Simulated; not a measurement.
For zinc-blende HgSe, PBE-D4 (plane waves, PAW) gives:

lattice parameter a: 6.172 Å
bulk modulus B0: 48.7 GPa
cohesive energy: 1.94 eV/atom

**Question.** What does Hartree–Fock (PAW) give for the same quantities?

**Answer.** 
- lattice constant a: 6.311 Å (goes up by 2.3 %)
- bulk modulus: 49.7 GPa (rises by 2.1 %)
- cohesive energy: 0.70 eV/atom (drops by 1.24 eV/atom)

For comparison: lattice constant a 6.085 Å (measured, 293 K, not corrected to a static lattice; as tabulated in Cardona et al. (2009), arXiv:0908.2634); bulk modulus 50 GPa (measured, temperature not stated, not corrected to a static lattice, our sources range from 48.5 to 51.6; as tabulated in Toher et al. (2017), arXiv:1611.05714).

Changes are worked out from the printed values.

Unless a cell is named, each level is at its own relaxed cell (PBE-D4 29.39, Hartree–Fock 31.42 Å³/atom).

Levels without +SOC leave out spin–orbit coupling, which shifts energies and cells of such heavy elements.

Caveats: Hartree–Fock's cell volume is over a tenth larger than the measured one, an overestimate of the level itself. The program's density-functional and Hartree–Fock values are scalar-relativistic unless marked +SOC, with PAW data made under PBE.
